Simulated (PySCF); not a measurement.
# How well do the runs reproduce experiment for C3HF3?

**Measured values to compare with.**

From Wang, Chong, Molecules 2025, 30, 2887 (The role of exchange energy in modeling core-electron binding energies of strongly polar bonds), for the gas: C 1s binding energy of C1 292.03 eV; C 1s binding energy of C2 292.14 eV; C 1s binding energy of C3 299.55 eV.

From Saethre, Berrah, Bozek, Boerve, Carroll, Kukk, Gard, Winter, Thomas, J. Am. Chem. Soc. 2001, 123, 10729, for the gas: C 1s binding energy of C1 292.025 eV; C 1s binding energy of C2 292.144 eV; C 1s binding energy of C3 299.548 eV.

How close the calculation comes is told at the end.

Compound: C3HF3.
Atom-mapped SMILES: `[CH:1]#[C:2][C:3]([F:4])([F:5])[F:6]` (hydrogens: H7 on C1)

Cartesian coordinates in Å at the PBE0-D3(BJ)/def2-SVP level; atoms count from 1:
```xyz
7
C3HF3 angstrom
C      1.6287    0.5679   -0.2285
C      0.5164    0.1654    0.0104
C     -0.8381   -0.3221    0.3017
F     -1.0688   -1.4844   -0.3060
F     -1.7566    0.5466   -0.1154
F     -1.0100   -0.5026    1.6096
H      2.6202    0.9271   -0.4408
```

The PySCF runs (gas phase, on this PBE0-D3(BJ)/def2-SVP geometry; non-relativistic but for the core-level run):

```tsv
level	job	basis functions	wall time
delta-SCF UKS SCAN, pcX-2 on the ionised atom, pcseg-1 elsewhere, spin-free X2C	ΔSCF core ionisation, 4 holes	120	12 s
```

Hardware: Arm Neoverse V2, one thread, no GPU, shared host.

## Comparison

**Core binding energies.** PySCF, delta-SCF UKS SCAN, pcX-2 on the ionised atom, pcseg-1 elsewhere, spin-free X2C.

```
level and atom  computed (eV)       measured (eV)  computed − measured (eV)
      C 1s, C1         292.00  292.03 and 292.025                     -0.03
      C 1s, C2         292.06  292.14 and 292.144                     -0.08
      C 1s, C3         299.42  299.55 and 299.548                     -0.13
```

Sources, in the order of the opening: Wang, Chong, Molecules 2025, 30, 2887 (The role of exchange energy in modeling core-electron binding energies of strongly polar bonds); Saethre, Berrah, Bozek, Boerve, Carroll, Kukk, Gard, Winter, Thomas, J. Am. Chem. Soc. 2001, 123, 10729. Against the first value of each row the mean signed difference is -0.08 eV and the largest in size -0.13 eV. The computed values are vertical, without vibrational structure; measured positions hang on the energy calibration. Spin contamination (⟨S²⟩ against 0.75 for a pure doublet) is marked for C 1s of C1 (0.86) and C 1s of C2 (0.86), which makes these values less certain.

No measured geometry was used, and the causes of the misses weren't examined.
